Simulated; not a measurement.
# AlH₃ (triplet): PBE, r2SCAN, PBE0, B3LYP, wB97M-V, B2PLYP over vertical spin and charge gaps, aug-cc-pVDZ

Aim: run AlH₃ (triplet) with these functionals over vertical spin and charge gaps, and hold them against the top wave-function level at the same points.

Program: an electronic-structure code, Gaussian basis. Level of theory: aug-cc-pVDZ, all electrons in the functionals, frozen cores in the correlation of double hybrids and RPA. These are calculated values, not measurements.

Plan: PBE, r2SCAN, PBE0, B3LYP, wB97M-V, B2PLYP, at charge 0, triplet; charge 0, singlet; charge 0, quintet; charge 1, doublet; charge 1, quartet.

14 further runs of the same task are left out: 7 for a known fault of the program, 1 that didn't finish, 6 set aside as unsound or not needed.

**1. The geometry**

The geometry is a PBE0/def2-TZVP stationary point (not a proven minimum).

4 atoms, charge 0, spin multiplicity 3.

Atoms are counted from 1 here; the program's logs count them from 0.

Bond lengths: Al1–H2 1.590 Å, Al1–H3 1.843 Å, Al1–H4 1.843 Å, H3–H4 0.841 Å. Angles: H2–Al1–H3 101.8°, H2–Al1–H4 101.8°, H3–Al1–H4 26.4°, Al1–H3–H4 76.8°, Al1–H4–H3 76.8°.

No dispersion term is added; wB97M-V holds VV10 nonlocal correlation. B3LYP takes the VWN-RPA correlation.

The geometry shown and the zero of energy belong to the point charge 0, triplet. The yardstick, FCI, and other wave-function levels (R restricted, U unrestricted, valence and pair active spaces) come from earlier runs.

**2. PBE, charge 0, triplet**

Contents of in.yaml:

```yaml
crystal:
  periodic: [false, false, false]
  atoms:
    - {symbol: Al, position_ang: [0.000000, 0.074413, -0.095633]}
    - {symbol: H, position_ang: [0.000000, -1.372409, -0.753982]}
    - {symbol: H, position_ang: [0.420650, -0.309773, 1.656991]}
    - {symbol: H, position_ang: [-0.420650, -0.309773, 1.656991]}
basis:
  gaussian: {orbitals: aug-cc-pVDZ}
magnetization: {spin_polarized: true, initial_magnetization: 2}
hamiltonian: {xc: {name: PBE}}
output: {orbitals: {seedname: orbitals}}
```

Run with:

```
$ dft run in.yaml --threads 1 --pin off --events-out ev --progress --plain --max-ram 3968MiB --backend cpu
```

The log of the run:

```text
Functional definition: PBE
  name "PBE"
  cite "Perdew, Burke & Ernzerhof, Phys. Rev. Lett. 77, 3865 (1996) doi:10.1103/PhysRevLett.77.3865"
  parent pbe
  parameter kappa = 0.804
  parameter beta = 0.06672455060314922
  exchange = pbe_x(kappa = kappa, mu = beta*pi^2/3)
  correlation = pbe_c(beta = beta)
526 factors; their error is unknown
mean field evaluation 1: about -6636.7562 eV, gradient 1.1e1 eV
mean field evaluation 2: about -6636.6898 eV, gradient 1.1e1 eV
mean field evaluation 4: about -6638.1549 eV, gradient 3.9e-1 eV
mean field evaluation 8: about -6638.1340 eV, gradient 3.8e-2 eV
mean field -6638.13405336 eV, -243.9469269721 hartree, gradient 5.0e-5 eV, S^2 2.001576; 0 other end points of the search recorded, 0 dependent functions left out
reference -6638.13411846 eV, -243.9469293644 hartree; 9, 7 occupied and 45, 47 virtual orbitals, 526 factors
Total energy: -6638.13411846 eV, -243.9469293644 hartree
```

Wall time 0.82 s (1 thread of AMD EPYC 7R13, shared host).

From the report: ⟨S²⟩ of the determinant 2.002 (pure triplet: 2.00).

**3. PBE, charge 0, singlet**

Edit in.yaml of step 2 so:

```diff
@@ -9,3 +9,3 @@
   gaussian: {orbitals: aug-cc-pVDZ}
-magnetization: {spin_polarized: true, initial_magnetization: 2}
+magnetization: {spin_polarized: true, initial_magnetization: 0}
 hamiltonian: {xc: {name: PBE}}
```

Same command.

The log of the run (excerpt; [...] marks lines left out):

```text
Functional definition: PBE
  name "PBE"
  cite "Perdew, Burke & Ernzerhof, Phys. Rev. Lett. 77, 3865 (1996) doi:10.1103/PhysRevLett.77.3865"
  parent pbe
[...]
526 factors; their error is unknown
[...]
mean field -6638.36018349 eV, -243.9552371011 hartree, gradient 2.1e-5 eV, S^2 0.516541; 10 other end points of the search recorded, 0 dependent functions left out
reference -6638.36024927 eV, -243.9552395186 hartree; 8, 8 occupied and 46, 46 virtual orbitals, 526 factors
Total energy: -6638.36024927 eV, -243.9552395186 hartree
```

Run time: 3.4 s. Hardware: 1 thread of AMD EPYC 7R13, shared host.

From the report: ⟨S²⟩ of the determinant 0.517 (pure singlet: 0.00). The determinant is far from a pure spin state, so its energy mixes those of several spin states (harmless only where they are near-degenerate, as at dissociation).

From charge 0, triplet: -5.2 kcal/mol.

**4. PBE, charge 0, quintet**

Edit in.yaml of step 3 so:

```diff
@@ -9,3 +9,3 @@
   gaussian: {orbitals: aug-cc-pVDZ}
-magnetization: {spin_polarized: true, initial_magnetization: 0}
+magnetization: {spin_polarized: true, initial_magnetization: 4}
 hamiltonian: {xc: {name: PBE}}
```

Launched as before.

The log of the run (excerpt; [...] marks lines left out):

```text
Functional definition: PBE
  name "PBE"
  cite "Perdew, Burke & Ernzerhof, Phys. Rev. Lett. 77, 3865 (1996) doi:10.1103/PhysRevLett.77.3865"
  parent pbe
[...]
526 factors; their error is unknown
[...]
mean field -6631.08315104 eV, -243.6878110912 hartree, gradient 1.5e-5 eV, S^2 6.000534; 4 other end points of the search recorded, 0 dependent functions left out
reference -6631.08327074 eV, -243.6878154901 hartree; 10, 6 occupied and 44, 48 virtual orbitals, 526 factors
Total energy: -6631.08327074 eV, -243.6878154901 hartree
```

Wall time 2.4 s (1 thread of AMD EPYC 7R13, shared host).

From the report: ⟨S²⟩ of the determinant 6.001 (pure quintet: 6.00).

From charge 0, triplet: +162.6 kcal/mol.

**5. PBE, charge 1, doublet**

Edit in.yaml of step 4 so:

```diff
@@ -9,3 +9,4 @@
   gaussian: {orbitals: aug-cc-pVDZ}
-magnetization: {spin_polarized: true, initial_magnetization: 4}
+total_charge: 1
+magnetization: {spin_polarized: true, initial_magnetization: 1}
 hamiltonian: {xc: {name: PBE}}
```

Same command.

The log of the run (excerpt; [...] marks lines left out):

```text
Functional definition: PBE
  name "PBE"
  cite "Perdew, Burke & Ernzerhof, Phys. Rev. Lett. 77, 3865 (1996) doi:10.1103/PhysRevLett.77.3865"
  parent pbe
[...]
526 factors; their error is unknown
[...]
mean field -6631.03104083 eV, -243.6858960761 hartree, gradient 1.8e-5 eV, S^2 0.752355; 0 other end points of the search recorded, 0 dependent functions left out
reference -6631.03107751 eV, -243.6858974241 hartree; 8, 7 occupied and 46, 47 virtual orbitals, 526 factors
Total energy: -6631.03107751 eV, -243.6858974241 hartree
```

Wall time 0.76 s (1 thread of AMD EPYC 7R13, shared host).

From the report: ⟨S²⟩ of the determinant 0.752 (pure doublet: 0.75).

From charge 0, triplet: +163.8 kcal/mol.

**6. PBE, charge 1, quartet**

Edit in.yaml of step 5 so:

```diff
@@ -10,3 +10,3 @@
 total_charge: 1
-magnetization: {spin_polarized: true, initial_magnetization: 1}
+magnetization: {spin_polarized: true, initial_magnetization: 3}
 hamiltonian: {xc: {name: PBE}}
```

Launched as before.

The log of the run (excerpt; [...] marks lines left out):

```text
Functional definition: PBE
  name "PBE"
  cite "Perdew, Burke & Ernzerhof, Phys. Rev. Lett. 77, 3865 (1996) doi:10.1103/PhysRevLett.77.3865"
  parent pbe
[...]
526 factors; their error is unknown
[...]
mean field -6626.18695664 eV, -243.5078792657 hartree, gradient 5.5e-5 eV, S^2 3.750646; 0 other end points of the search recorded, 0 dependent functions left out
reference -6626.18699703 eV, -243.5078807499 hartree; 9, 6 occupied and 45, 48 virtual orbitals, 526 factors
Total energy: -6626.18699703 eV, -243.5078807499 hartree
```

Wall time 0.86 s (1 thread of AMD EPYC 7R13, shared host).

From the report: ⟨S²⟩ of the determinant 3.751 (pure quartet: 3.75).

From charge 0, triplet: +275.5 kcal/mol.

**7. r2SCAN, charge 0, triplet**

Edit in.yaml of step 6 so:

```diff
@@ -9,5 +9,3 @@
   gaussian: {orbitals: aug-cc-pVDZ}
-total_charge: 1
-magnetization: {spin_polarized: true, initial_magnetization: 3}
-hamiltonian: {xc: {name: PBE}}
-output: {orbitals: {seedname: orbitals}}
+magnetization: {spin_polarized: true, initial_magnetization: 2}
+hamiltonian: {xc: {name: r2SCAN}}
```

The command is unchanged.

The log of the run (excerpt; [...] marks lines left out):

```text
Functional definition: r2SCAN
  name "r2SCAN"
  cite "Furness, Kaplan, Ning, Perdew & Sun, J. Phys. Chem. Lett. 11, 8208 (2020) doi:10.1021/acs.jpclett.0c02405"
  cite "Furness, Kaplan, Ning, Perdew & Sun, J. Phys. Chem. Lett. 11, 9248 (2020) doi:10.1021/acs.jpclett.0c03077"
  parent r2scan
[...]
526 factors; their error is unknown
[...]
mean field -6641.37481159 eV, -244.0660226404 hartree, gradient 8.0e-5 eV, S^2 2.003537; 0 other end points of the search recorded, 0 dependent functions left out
reference -6641.37483318 eV, -244.0660234337 hartree; 9, 7 occupied and 45, 47 virtual orbitals, 526 factors
Total energy: -6641.37483318 eV, -244.0660234337 hartree
```

It took 1.6 s on 1 thread of AMD EPYC 7R13, shared host.

From the report: ⟨S²⟩ of the determinant 2.004 (pure triplet: 2.00).

**8. r2SCAN, charge 0, singlet**

Edit in.yaml of step 7 so:

```diff
@@ -9,3 +9,4 @@
   gaussian: {orbitals: aug-cc-pVDZ}
-magnetization: {spin_polarized: true, initial_magnetization: 2}
+magnetization: {spin_polarized: true, initial_magnetization: 0}
 hamiltonian: {xc: {name: r2SCAN}}
+output: {forces: true}
```

Same command.

The log of the run:

```text
Functional definition: r2SCAN
  name "r2SCAN"
  cite "Furness, Kaplan, Ning, Perdew & Sun, J. Phys. Chem. Lett. 11, 8208 (2020) doi:10.1021/acs.jpclett.0c02405"
  cite "Furness, Kaplan, Ning, Perdew & Sun, J. Phys. Chem. Lett. 11, 9248 (2020) doi:10.1021/acs.jpclett.0c03077"
  parent r2scan
  parameter k0 = 0.174
  parameter k1 = 0.065
  parameter a1 = 4.9479
  exchange = r2scan_x(k0 = k0, k1 = k1, a1 = a1)
  correlation = r2scan_c
526 factors; their error is unknown
mean field evaluation 1: about -6640.6233 eV, gradient 7.9e0 eV
mean field evaluation 2: about -6641.0461 eV, gradient 4.1e0 eV
mean field evaluation 4: about -6641.2526 eV, gradient 1.7e-1 eV
mean field evaluation 8: about -6641.2290 eV, gradient 9.1e-3 eV
mean field evaluation 16: about -6641.3144 eV, gradient 6.3e-1 eV
mean field evaluation 32: about -6640.5733 eV, gradient 5.4e0 eV
mean field evaluation 64: about -6640.7756 eV, gradient 3.9e0 eV
mean field -6641.47058516 eV, -244.0695422544 hartree, gradient 3.9e-5 eV, S^2 0.675647; 9 other end points of the search recorded, 0 dependent functions left out
the calculation of the forces begins
reference -6641.47060962 eV, -244.0695431530 hartree; 8, 8 occupied and 46, 46 virtual orbitals, 526 factors
Total energy: -6641.47060962 eV, -244.0695431530 hartree
Atom 0 at     0.000000     0.074413    -0.095633 Å, force    -0.000001     1.382213    -1.690940 eV/Å
Atom 1 at     0.000000    -1.372409    -0.753982 Å, force     0.000001    -0.638524     0.219638 eV/Å
Atom 2 at     0.420650    -0.309773     1.656991 Å, force    -1.284263    -0.371844     0.735650 eV/Å
Atom 3 at    -0.420650    -0.309773     1.656991 Å, force     1.284263    -0.371845     0.735651 eV/Å
Dipole moment:    -0.000000    -0.112220     0.388890 e Å
```

It took 7 s on 1 thread of AMD EPYC 7R13, shared host.

From the report: ⟨S²⟩ of the determinant 0.676 (pure singlet: 0.00). The determinant is far from a pure spin state, so its energy mixes those of several spin states (harmless only where they are near-degenerate, as at dissociation).

From charge 0, triplet: -2.2 kcal/mol.

**9. r2SCAN, charge 0, quintet**

Edit in.yaml of step 8 so:

```diff
@@ -9,4 +9,3 @@
   gaussian: {orbitals: aug-cc-pVDZ}
-magnetization: {spin_polarized: true, initial_magnetization: 0}
+magnetization: {spin_polarized: true, initial_magnetization: 4}
 hamiltonian: {xc: {name: r2SCAN}}
-output: {forces: true}
```

Same command.

The log of the run (excerpt; [...] marks lines left out):

```text
Functional definition: r2SCAN
  name "r2SCAN"
  cite "Furness, Kaplan, Ning, Perdew & Sun, J. Phys. Chem. Lett. 11, 8208 (2020) doi:10.1021/acs.jpclett.0c02405"
  cite "Furness, Kaplan, Ning, Perdew & Sun, J. Phys. Chem. Lett. 11, 9248 (2020) doi:10.1021/acs.jpclett.0c03077"
  parent r2scan
[...]
526 factors; their error is unknown
[...]
mean field -6634.35410426 eV, -243.8080164047 hartree, gradient 7.0e-5 eV, S^2 6.001105; 6 other end points of the search recorded, 0 dependent functions left out
reference -6634.35418052 eV, -243.8080192073 hartree; 10, 6 occupied and 44, 48 virtual orbitals, 526 factors
Total energy: -6634.35418052 eV, -243.8080192073 hartree
```

Wall time 5.5 s (1 thread of AMD EPYC 7R13, shared host).

From the report: ⟨S²⟩ of the determinant 6.001 (pure quintet: 6.00).

From charge 0, triplet: +161.9 kcal/mol.

**10. r2SCAN, charge 1, doublet**

Edit in.yaml of step 9 so:

```diff
@@ -9,3 +9,4 @@
   gaussian: {orbitals: aug-cc-pVDZ}
-magnetization: {spin_polarized: true, initial_magnetization: 4}
+total_charge: 1
+magnetization: {spin_polarized: true, initial_magnetization: 1}
 hamiltonian: {xc: {name: r2SCAN}}
```

Launched as before.

The log of the run (excerpt; [...] marks lines left out):

```text
Functional definition: r2SCAN
  name "r2SCAN"
  cite "Furness, Kaplan, Ning, Perdew & Sun, J. Phys. Chem. Lett. 11, 8208 (2020) doi:10.1021/acs.jpclett.0c02405"
  cite "Furness, Kaplan, Ning, Perdew & Sun, J. Phys. Chem. Lett. 11, 9248 (2020) doi:10.1021/acs.jpclett.0c03077"
  parent r2scan
[...]
526 factors; their error is unknown
[...]
mean field -6634.15967723 eV, -243.8008713434 hartree, gradient 2.5e-5 eV, S^2 0.754698; 0 other end points of the search recorded, 0 dependent functions left out
reference -6634.15969062 eV, -243.8008718353 hartree; 8, 7 occupied and 46, 47 virtual orbitals, 526 factors
Total energy: -6634.15969062 eV, -243.8008718353 hartree
```

It took 1.6 s on 1 thread of AMD EPYC 7R13, shared host.

From the report: ⟨S²⟩ of the determinant 0.755 (pure doublet: 0.75).

From charge 0, triplet: +166.4 kcal/mol.

**11. r2SCAN, charge 1, quartet**

Edit in.yaml of step 10 so:

```diff
@@ -10,3 +10,4 @@
 total_charge: 1
-magnetization: {spin_polarized: true, initial_magnetization: 1}
+magnetization: {spin_polarized: true, initial_magnetization: 3}
 hamiltonian: {xc: {name: r2SCAN}}
+output: {forces: true}
```

The command is unchanged.

The log of the run:

```text
Functional definition: r2SCAN
  name "r2SCAN"
  cite "Furness, Kaplan, Ning, Perdew & Sun, J. Phys. Chem. Lett. 11, 8208 (2020) doi:10.1021/acs.jpclett.0c02405"
  cite "Furness, Kaplan, Ning, Perdew & Sun, J. Phys. Chem. Lett. 11, 9248 (2020) doi:10.1021/acs.jpclett.0c03077"
  parent r2scan
  parameter k0 = 0.174
  parameter k1 = 0.065
  parameter a1 = 4.9479
  exchange = r2scan_x(k0 = k0, k1 = k1, a1 = a1)
  correlation = r2scan_c
526 factors; their error is unknown
mean field evaluation 1: about -6627.2835 eV, gradient 1.4e1 eV
mean field evaluation 2: about -6623.7497 eV, gradient 2.0e1 eV
mean field evaluation 4: about -6629.5267 eV, gradient 5.8e-1 eV
mean field evaluation 8: about -6629.5117 eV, gradient 4.9e-2 eV
mean field -6629.51176774 eV, -243.6300638202 hartree, gradient 4.0e-5 eV, S^2 3.751025; 0 other end points of the search recorded, 0 dependent functions left out
the calculation of the forces begins
reference -6629.51178218 eV, -243.6300643505 hartree; 9, 6 occupied and 45, 48 virtual orbitals, 526 factors
Total energy: -6629.51178218 eV, -243.6300643505 hartree
Atom 0 at     0.000000     0.074413    -0.095633 Å, force    -0.000000     4.033282     1.618633 eV/Å
Atom 1 at     0.000000    -1.372409    -0.753982 Å, force     0.000000    -3.650458    -1.045017 eV/Å
Atom 2 at     0.420650    -0.309773     1.656991 Å, force     0.652294    -0.191412    -0.286808 eV/Å
Atom 3 at    -0.420650    -0.309773     1.656991 Å, force    -0.652294    -0.191412    -0.286808 eV/Å
Dipole moment:     0.000000    -0.343538    -0.027733 e Å
```

Run time: 1.7 s. Hardware: 1 thread of AMD EPYC 7R13, shared host.

From the report: ⟨S²⟩ of the determinant 3.751 (pure quartet: 3.75).

From charge 0, triplet: +273.6 kcal/mol.

**12. PBE0, charge 0, triplet**

Edit in.yaml of step 11 so:

```diff
@@ -9,5 +9,4 @@
   gaussian: {orbitals: aug-cc-pVDZ}
-total_charge: 1
-magnetization: {spin_polarized: true, initial_magnetization: 3}
-hamiltonian: {xc: {name: r2SCAN}}
-output: {forces: true}
+magnetization: {spin_polarized: true, initial_magnetization: 2}
+hamiltonian: {xc: {name: PBE0}}
+output: {orbitals: {seedname: orbitals}}
```

The command is unchanged.

The log of the run (excerpt; [...] marks lines left out):

```text
Functional definition: PBE0
  name "PBE0"
  cite "Adamo & Barone, J. Chem. Phys. 110, 6158 (1999) doi:10.1063/1.478522"
  cite "Perdew, Burke & Ernzerhof, Phys. Rev. Lett. 77, 3865 (1996) doi:10.1103/PhysRevLett.77.3865"
  parent pbe
[...]
546 factors; their error is unknown
[...]
mean field -6638.86778723 eV, -243.9738911947 hartree, gradient 4.1e-5 eV, S^2 2.002113; 0 other end points of the search recorded, 0 dependent functions left out
reference -6638.86783261 eV, -243.9738928620 hartree; 9, 7 occupied and 45, 47 virtual orbitals, 546 factors
Total energy: -6638.86783261 eV, -243.9738928620 hartree
```

It took 0.89 s on 1 thread of AMD EPYC 7R13, shared host.

From the report: ⟨S²⟩ of the determinant 2.002 (pure triplet: 2.00).

**13. PBE0, charge 0, singlet**

Edit in.yaml of step 12 so:

```diff
@@ -9,4 +9,4 @@
   gaussian: {orbitals: aug-cc-pVDZ}
-magnetization: {spin_polarized: true, initial_magnetization: 2}
+magnetization: {spin_polarized: true, initial_magnetization: 0}
 hamiltonian: {xc: {name: PBE0}}
-output: {orbitals: {seedname: orbitals}}
+output: {forces: true, orbitals: {seedname: orbitals}}
```

Launched as before.

The log of the run:

```text
Functional definition: PBE0
  name "PBE0"
  cite "Adamo & Barone, J. Chem. Phys. 110, 6158 (1999) doi:10.1063/1.478522"
  cite "Perdew, Burke & Ernzerhof, Phys. Rev. Lett. 77, 3865 (1996) doi:10.1103/PhysRevLett.77.3865"
  parent pbe
  parameter a = 0.25
  parameter kappa = 0.804
  parameter beta = 0.06672455060314922
  exchange = (1 - a)*pbe_x(kappa = kappa, mu = beta*pi^2/3) + a*exact_x
  correlation = pbe_c(beta = beta)
524 factors; integrals over basis functions are off by at most 5.0e-4 eV
mean field evaluation 1: about -6638.4629 eV, gradient 6.9e0 eV
mean field evaluation 2: about -6638.8814 eV, gradient 2.8e0 eV
mean field evaluation 4: about -6638.9774 eV, gradient 8.4e-2 eV
mean field evaluation 8: about -6638.9754 eV, gradient 2.5e-3 eV
mean field evaluation 16: about -6639.0813 eV, gradient 2.5e-1 eV
mean field evaluation 32: about -6637.8135 eV, gradient 4.2e0 eV
mean field -6639.08823545 eV, -243.9819925171 hartree, gradient 2.5e-5 eV, S^2 0.527869; 4 other end points of the search recorded, 0 dependent functions left out
the calculation of the forces begins
reference -6639.08828072 eV, -243.9819941807 hartree; 8, 8 occupied and 46, 46 virtual orbitals, 524 factors
Total energy: -6639.08828072 eV, -243.9819941807 hartree
Atom 0 at     0.000000     0.074413    -0.095633 Å, force    -0.000000     1.665728    -2.044891 eV/Å
Atom 1 at     0.000000    -1.372409    -0.753982 Å, force     0.000000    -0.772099     0.256221 eV/Å
Atom 2 at     0.420650    -0.309773     1.656991 Å, force    -1.565783    -0.446815     0.894335 eV/Å
Atom 3 at    -0.420650    -0.309773     1.656991 Å, force     1.565783    -0.446815     0.894335 eV/Å
Dipole moment:     0.000000    -0.140176     0.415766 e Å
```

Wall time 2 s (1 thread of AMD EPYC 7R13, shared host).

From the report: ⟨S²⟩ of the determinant 0.528 (pure singlet: 0.00). The determinant is far from a pure spin state, so its energy mixes those of several spin states (harmless only where they are near-degenerate, as at dissociation).

From charge 0, triplet: -5.1 kcal/mol.

The fields below are evaluated on a grid from the run's orbitals.

Frontier orbitals at PBE0/aug-cc-pVDZ (alpha spin), with the share of their density that lies nearest to each atom:

```csv
orbital,energy (eV),lies on
HOMO,-5.38,Al1 66 %; H2 17 %; H4 10 %
LUMO,-2.48,"Al1 41 %; H3, H4 about 24 % each; H2 10 %"
```

ELF in a plane through or near 2 of the atoms.

Ten even steps from ' ' (0.00) to '@' (1.00):
```
                                                        
                                                        
                                                        
                                ..::--::::..            
                              ..==**####**++::          
              ..::--::..    ..==%%@@@@@@@@@@%%--        
            ::==**####++::  ..**@@@@@@@@@@@@@@++..      
          ::++%%@@@@@@@@##::..##@@@@@@@@@@@@@@%%--      
          ::##@@@@@@@@@@@@==::**@@@@@@@@@@@@@@%%--      
          ::##@@@@@@@@@@@@++..--##@@@@@@@@@@@@##--      
          ..==%%@@@@@@@@##::::--::--%%@@@@@@%%--        
            ..++%%%%%%##--  **%%%%..--####**==..        
                ..------::..%%%%##--..====::..          
                  ..::++**::--==::..--++--..            
                ..::++%%@@%%==::::++##**==::            
                ::++##%%@@@@@@@@@@@@@@%%**--..          
                ::++##%%@@@@@@@@@@@@@@%%**--..          
                ..==**%%@@@@@@@@@@@@@@%%++::            
                  ..--++##%%%%%%%%%%##==::              
                ..::--==++++******++--..                
```
The map spans 8.3 Å across and 6.7 Å up, centred on the molecule. Atoms in the plane (x, y in Å): Al1 (0.5, -0.7), H2 (1.6, 0.4).

log10 of the density (e/Å³) in the same plane.

Ten even steps from '0' (-4.0) to '9' (2.8):
```
0000000000000000000000000000
0000000000000000000000000000
0000000000111111111111100000
0000000111111112222221110000
0000001112222222222222211000
0000012223332233333333221100
0000112233333333444443322100
0000123344554444455554322110
0000123445555444556654432110
0000123455655445555654432110
0000123445555566555544322110
0000122344555579755444322100
0000012334444579764443321100
0000012233344566654433211000
0000011223344455544433211000
0000011223334444444332211000
0000011222333444443332210000
0000001122233333333322110000
0000011112222233322221100000
0000011112222222222211100000
```
The map spans 8.3 Å across and 6.7 Å up, centred on the molecule. Atoms in the plane (x, y in Å): Al1 (0.5, -0.7), H2 (1.6, 0.4).

On the surface of density 0.002 e/bohr³ the electrostatic potential runs from -0.86 V near Al1 to 2.09 V near H3.

The spin density lies nearest to Al1 67 % (both signs); H3, H4 about 12 % each (both signs); H2 8 % (both signs).

(Continued in part 2 of 3.)
